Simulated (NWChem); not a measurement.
# B98/pcseg-1 run of CH5N (methylamine)

What is the vertical ionisation energy of CH5N (methylamine) at B98/pcseg-1? 

Program for the calculation: NWChem 7.3.0.

**What was measured.**

NIST CCCBDB quotes, for the gas: dipole moment 1.31 D.

How close the calculation comes is told below.

**1. The molecule**

CH5N has 7 atoms, charge 0, and is taken as a singlet. As SMILES, `CN`. The shape is that of a PBE0-D4/def2-TZVP optimisation.

Bond lengths: C1–N2 1.453 Å, C1–H3 1.100 Å, C1–H4 1.092 Å, C1–H5 1.092 Å, N2–H6 1.012 Å, N2–H7 1.012 Å. Angles: C1–N2–H6 110.6°, C1–N2–H7 110.6°, N2–C1–H3 115.4°, N2–C1–H4 109.4°, N2–C1–H5 109.4°, H6–N2–H7 106.7°, H3–C1–H4 107.7°, H3–C1–H5 107.7°, H4–C1–H5 106.9°.

**2. The energy at B98/pcseg-1**

The input, run.py:

```python
from ase import Atoms
from ase.calculators.nwchem import NWChem

atoms = Atoms(['C', 'N', 'H', 'H', 'H', 'H', 'H'], positions=[
    [-0.473800, -0.138400, -0.281500],
    [0.801600, 0.390900, 0.170500],
    [-0.984400, -0.806400, 0.427500],
    [-0.327200, -0.690700, -1.212500],
    [-1.150500, 0.689300, -0.505500],
    [1.448000, -0.360600, 0.373500],
    [0.686300, 0.915800, 1.027900],
])

calc = NWChem(
    label='ch5n',
    theory='dft',
    memory='2200 mb',
    basis='pcseg-1',
    basispar='spherical',
    dft={'xc': 'becke98', 'mult': '1', 'grid': 'fine', 'mulliken': None},
    task='energy',
)
atoms.calc = calc

print(f"energy = {atoms.get_potential_energy():.6f} eV")
print("dipole (e A):", atoms.get_dipole_moment().round(4))
```

Run with:

```sh
export ASE_NWCHEM_COMMAND="nwchem PREFIX.nwi > PREFIX.nwo"
python run.py
```

The program printed:

```text
energy = -2606.877479 eV
dipole (e A): [-0.0964 -0.1699  0.2192]
```

The calculator wrote ch5n.nwi:

```
title "ch5n"

permanent_dir ch5n

scratch_dir ch5n

start ch5n

geometry units angstrom nocenter noautosym noautoz
  C  -4.7380000000000000e-01 -1.3840000000000000e-01 -2.8149999999999997e-01
  N  8.0159999999999998e-01 3.9090000000000003e-01 1.7050000000000001e-01
  H  -9.8440000000000005e-01 -8.0640000000000001e-01 4.2749999999999999e-01
  H  -3.2719999999999999e-01 -6.9069999999999998e-01 -1.2124999999999999e+00
  H  -1.1505000000000001e+00 6.8930000000000002e-01 -5.0549999999999995e-01
  H  1.4480000000000000e+00 -3.6059999999999998e-01 3.7350000000000000e-01
  H  6.8630000000000002e-01 9.1579999999999995e-01 1.0279000000000000e+00
end

memory 2200 mb

basis spherical noprint
   * library pcseg-1
end

dft
  xc becke98
  mult 1
  grid fine
  mulliken
end

task dft energy
```

ch5n.nwo, shortened:

```text
[...]
         Total DFT energy =      -95.800981121352
      One electron energy =     -211.781819864184
           Coulomb energy =       88.021398437359
    Exchange-Corr. energy =      -14.181441345101
 Nuclear repulsion energy =       42.140881650574
[... 5 lines left out ...]
                       DFT Final Molecular Orbital Analysis
[... 374 lines left out ...]
[...]
      Total Density - Mulliken Population Analysis
     ---------------------------------------------
    Atom       Charge   Shell Charges
 -----------   ------   -------------------------------------------------------
    1 C    6     6.09   1.99  0.73  0.36  2.13  0.83  0.05
    2 N    7     7.48   1.99  0.83  0.68  2.49  1.47  0.02
    3 H    1     0.93   0.79  0.13  0.02
    4 H    1     0.90   0.78  0.11  0.02
    5 H    1     0.90   0.78  0.11  0.02
    6 H    1     0.84   0.74  0.07  0.04
    7 H    1     0.84   0.74  0.07  0.04
[...]
```

Run time: 5.7 s. Hardware: 1 thread of Intel Xeon 6975P-C (Granite Rapids), shared host; peak memory 0.11 GiB.

**3. The doublet cation, same level**

The input, run.nw:

```
start run
title "CH5N B98"
memory stack 880 mb heap 220 mb global 1100 mb
charge 1

geometry units angstrom noautosym nocenter noautoz
C     -0.473800    -0.138400    -0.281500
N      0.801600     0.390900     0.170500
H     -0.984400    -0.806400     0.427500
H     -0.327200    -0.690700    -1.212500
H     -1.150500     0.689300    -0.505500
H      1.448000    -0.360600     0.373500
H      0.686300     0.915800     1.027900
end

basis spherical
C library pcseg-1
N library pcseg-1
H library pcseg-1
end

dft
xc becke98
mult 2
grid fine
iterations 150
mulliken
noprint "final vectors analysis"
end

task dft
```

Run with:

```sh
nwchem run.nw > run.out
```

The program printed:

```text
[...]
          Wavefunction type:  spin polarized.
          No. of atoms     :     7
          No. of electrons :    17
[...]
          Charge           :     1
          Spin multiplicity:     2
[...]
          AO basis - number of functions:    53
[...]
              XC Information
              --------------
                   Becke 1998 Method XC Functional
                     Hartree-Fock (Exact) Exchange  0.220
                   Becke 1998  Exchange Functional  1.000
                 Becke 1998 Correlation Functional  1.000
[...]
 d= 0,ls=0.0,diis     1    -95.3516875827 -1.37D+02  8.26D-03  2.12D-01     1.4
[...]
 d= 0,ls=0.0,diis     8    -95.4503001042 -1.54D-07  2.43D-06  2.27D-08     8.9
[...]
         Total DFT energy =      -95.450300104173
      One electron energy =     -205.949881047308
           Coulomb energy =       82.198824259335
    Exchange-Corr. energy =      -13.840124966774
 Nuclear repulsion energy =       42.140881650574
[...]
      Total Density - Mulliken Population Analysis
     ---------------------------------------------
    Atom       Charge   Shell Charges
 -----------   ------   -------------------------------------------------------
    1 C    6     6.13   1.99  0.75  0.40  2.15  0.80  0.04
    2 N    7     7.07   1.99  0.87  0.64  2.41  1.12  0.02
    3 H    1     0.76   0.71  0.03  0.02
    4 H    1     0.79   0.74  0.03  0.02
    5 H    1     0.79   0.74  0.03  0.02
    6 H    1     0.73   0.69 -0.00  0.04
    7 H    1     0.73   0.69 -0.00  0.04
[...]
      <S2> =      0.7539 (Exact =     0.7500)
[...]
```

Run time: 9.6 s. Hardware: 1 thread of Intel Xeon 6975P-C (Granite Rapids), shared host; peak memory 0.11 GiB.

**4. Results**

Level: B98/pcseg-1.

| quantity | value |
| --- | --- |
| singlet CH5N: total energy | -95.80098 Eh |
| singlet CH5N: dipole moment | 1.41 D |
| singlet CH5N: HOMO energy | -6.45 eV |
| singlet CH5N: LUMO energy | 1.51 eV |
| singlet CH5N: HOMO–LUMO gap | 7.96 eV |
| doublet cation: total energy | -95.45030 Eh |
| doublet cation: ⟨S²⟩ | 0.754 |
| vertical ionisation energy (to the doublet cation) | 9.543 eV |

In words: Removing an electron at fixed nuclei costs 9.54 eV (921 kJ/mol). −ε(HOMO) before ionisation, 6.45 eV, is 3.09 eV below this ionisation energy. Mulliken charges (singlet CH5N) run from -0.48 on N2 to +0.16 on H6; they depend strongly on the basis. At B98/pcseg-1: The measured dipole moment is 1.31 D (NIST CCCBDB); the computed value is 0.10 D (8 %) too high.
